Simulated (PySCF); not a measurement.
B3LYP has the VWN-RPA correlation part, as in Gaussian. 

Computed with PySCF 2.14.0 with B3LYP-D3(BJ)/def2-TZVP // PBE-D3(BJ)/def2-SVP.

```python
import json, numpy as np
from pyscf import gto, dft
from fastk import lowrank_exchange
atoms = """
N     -0.001320     0.448175    -0.000001
H     -0.801974    -0.226451     0.000003
H      0.803295    -0.221723    -0.000003
"""
def scf(charge, spin, dm0=None):
    mol = gto.M(atom=atoms, basis='def2-tzvp', ecp={}, charge=charge, spin=spin, verbose=4, max_memory=3780)
    mf = dft.KS(mol, xc='b3lyp').density_fit(auxbasis="def2-universal-jkfit")
    mf.disp = 'd3bj'
    mf.grids.level = 3
    mf.conv_tol = 1e-8
    mf.max_cycle = 60
    mf.kernel(dm0)
    if not mf.converged:
        mf = mf.newton().run(mf.mo_coeff, mf.mo_occ).undo_soscf()
    return mf
mf = scf(0, 1)
lowrank_exchange(mf)  # same exchange matrices as the stock routine, built faster for response steps
mo, _, stable, _ = mf.stability(return_status=True)
if not stable:
    mf.kernel(mf.make_rdm1(mo, mf.mo_occ))
e, occ = np.ravel(mf.mo_energy), np.ravel(mf.mo_occ)
ev = 27.211386245988
occupied, empty = np.sort(e[occ > 0]) * ev, np.sort(e[occ == 0]) * ev
print("highest occupied levels (eV):", np.round(occupied[-6:], 3))
print("lowest empty levels (eV):", np.round(empty[:6], 3))
res = dict(converged=bool(mf.converged), energy=mf.e_tot, dispersion=float(mf.get_dispersion()) if mf.do_disp() else 0.0, nlc=bool(mf.do_nlc()), nao=mf.mol.nao, cycles=mf.cycles,
           occupied=occupied[-8:].tolist(), empty=empty[:8].tolist(), dipole=mf.dip_moment().tolist(), s2=float(mf.spin_square()[0]),
           mulliken=mf.mulliken_pop(verbose=3)[1].tolist(), meta_lowdin=mf.mulliken_meta(verbose=3)[1].tolist())
res["spin_pop"] = mf.mulliken_spin_pop(verbose=3)[1].tolist()
json.dump(res, open("result.json", "w"))
```

Output (fastk is a local helper that only speeds up exchange builds; the second block of atomic charges is the meta-Löwdin one):

```
nuclear repulsion = 7.40569460702046
number of shells = 19
number of NR pGTOs = 62
number of NR cGTOs = 43
basis = def2-tzvp
ecp = {}

******** <class 'pyscf.df.df_jk.DFUKS'> ********
method = DFUKS
initial guess = minao
damping factor = 0
level_shift factor = 0
DIIS = <class 'pyscf.scf.diis.CDIIS'>
diis_start_cycle = 1
diis_space = 8
diis_damp = 0
SCF conv_tol = 1e-08
SCF conv_tol_grad = None
SCF max_cycles = 60
direct_scf = False
number electrons alpha = 5  beta = 4
XC library pyscf.dft.libxc version 7.1.2
    S. Lehtola, C. Steigemann, M. J. T. Oliveira, and M. A. L. Marques,  SoftwareX 7, 1–5 (2018)
XC functionals = b3lyp
    P. J. Stephens, F. J. Devlin, C. F. Chabalowski, and M. J. Frisch,  J. Phys. Chem. 98, 11623 (1994)
radial grids:
    Treutler-Ahlrichs [JCP 102, 346 (1995); DOI:10.1063/1.469408] (M4) radial grids

becke partition: Becke, JCP 88, 2547 (1988); DOI:10.1063/1.454033
grids dens level: 3
symmetrized grids: False
small_rho_cutoff = 0
tot grids = 33520
******** <class 'pyscf.df.df.DF'> ********
auxbasis = def2-universal-jkfit
Calc dispersion correction with DFTD3.
Parameters: xc=b3lyp, version=d3bj, atm=False
init E= -55.7351879447531
  alpha nocc = 5  HOMO = -0.261751268816933  LUMO = 0.0166895360181911
  beta  nocc = 4  HOMO = -0.348583203969039  LUMO = -0.26175126881693

WARN: HOMO -0.261751268816933 >= LUMO -0.26175126881693

cycle= 1 E= -55.8942475835372  delta_E= -0.159  |g|= 0.14  |ddm|= 0.738
  alpha nocc = 5  HOMO = -0.289614165985967  LUMO = 0.0258827003501025
  beta  nocc = 4  HOMO = -0.281598167649211  LUMO = -0.100757880591562
  HOMO = -0.281598167649  LUMO = -0.100757880592  gap/eV = 4.92091
cycle= 2 E= -55.8972231525952  delta_E= -0.00298  |g|= 0.127  |ddm|= 0.206
  alpha nocc = 5  HOMO = -0.329011037132206  LUMO = 0.0236055692432018
  beta  nocc = 4  HOMO = -0.322918472850525  LUMO = -0.131578095385922
  HOMO = -0.322918472851  LUMO = -0.131578095386  gap/eV = 5.20664
cycle= 3 E= -55.904199049932  delta_E= -0.00698  |g|= 0.0321  |ddm|= 0.109
  alpha nocc = 5  HOMO = -0.320625639826861  LUMO = 0.0276132578649957
  beta  nocc = 4  HOMO = -0.315302177337756  LUMO = -0.119597997893155
  HOMO = -0.315302177338  LUMO = -0.119597997893  gap/eV = 5.32538
cycle= 4 E= -55.9046332655524  delta_E= -0.000434  |g|= 0.00468  |ddm|= 0.0208
  alpha nocc = 5  HOMO = -0.322610127780355  LUMO = 0.0269845526854802
  beta  nocc = 4  HOMO = -0.315396745189158  LUMO = -0.119561188252014
  HOMO = -0.315396745189  LUMO = -0.119561188252  gap/eV = 5.32896
cycle= 5 E= -55.9046487472213  delta_E= -1.55e-05  |g|= 0.000978  |ddm|= 0.00438
  alpha nocc = 5  HOMO = -0.322523887748929  LUMO = 0.027064652391406
  beta  nocc = 4  HOMO = -0.315033128168622  LUMO = -0.119206241294386
  HOMO = -0.315033128169  LUMO = -0.119206241294  gap/eV = 5.32872
cycle= 6 E= -55.9046499589032  delta_E= -1.21e-06  |g|= 0.000254  |ddm|= 0.00152
  alpha nocc = 5  HOMO = -0.322581445747978  LUMO = 0.0270548666720529
  beta  nocc = 4  HOMO = -0.315042471515842  LUMO = -0.119243332144233
  HOMO = -0.315042471516  LUMO = -0.119243332144  gap/eV = 5.32797
cycle= 7 E= -55.9046500486075  delta_E= -8.97e-08  |g|= 2.6e-05  |ddm|= 0.000511
  alpha nocc = 5  HOMO = -0.322577307290987  LUMO = 0.0270533490344818
  beta  nocc = 4  HOMO = -0.315038066600515  LUMO = -0.119242461144413
  HOMO = -0.315038066601  LUMO = -0.119242461144  gap/eV = 5.32787
cycle= 8 E= -55.9046500498032  delta_E= -1.2e-09  |g|= 2.44e-06  |ddm|= 7.41e-05
  alpha nocc = 5  HOMO = -0.322577203835509  LUMO = 0.027053440900346
  beta  nocc = 4  HOMO = -0.315037718855233  LUMO = -0.119242333213478
  HOMO = -0.315037718855  LUMO = -0.119242333213  gap/eV = 5.32786
Extra cycle  E= -55.9046500498107  delta_E= -7.49e-12  |g|= 7.63e-07  |ddm|= 4.22e-06
converged SCF energy = -55.9046500498107  <S^2> = 0.7532033  2S+1 = 2.0032007
uhf_internal: lowest eigs of H = [0.1675299  0.43865495 0.52225426]
<class 'pyscf.df.df_jk.DFUKS'> wavefunction is stable in the internal stability analysis
highest occupied levels (eV): [-21.827 -12.721 -12.349  -9.222  -8.778  -8.573]
lowest empty levels (eV): [-3.245  0.572  0.736  2.464  2.566  8.043]
Calc dispersion correction with DFTD3.
Parameters: xc=b3lyp, version=d3bj, atm=False
Dipole moment(X, Y, Z, Debye):  0.00577, -1.95802,  0.00000
 ** Mulliken atomic charges   ( Nelec_alpha | Nelec_beta ) **
charge of  0N =     -0.42627  (     4.24204      3.18423 )
charge of  1H =      0.21314  (     0.37898      0.40789 )
charge of  2H =      0.21314  (     0.37898      0.40789 )
 ** Mulliken pop alpha/beta on meta-lowdin orthogonal AOs **
 ** Mulliken atomic charges   ( Nelec_alpha | Nelec_beta ) **
charge of  0N =     -0.42565  (     4.23867      3.18697 )
charge of  1H =      0.21282  (     0.38066      0.40651 )
charge of  2H =      0.21282  (     0.38066      0.40651 )
 ** Mulliken Spin Density (per atom)  **
spin density of  0 N =      1.05781
spin density of  1 H =     -0.02891
spin density of  2 H =     -0.02891
```

Cost: very roughly 8 core-seconds.
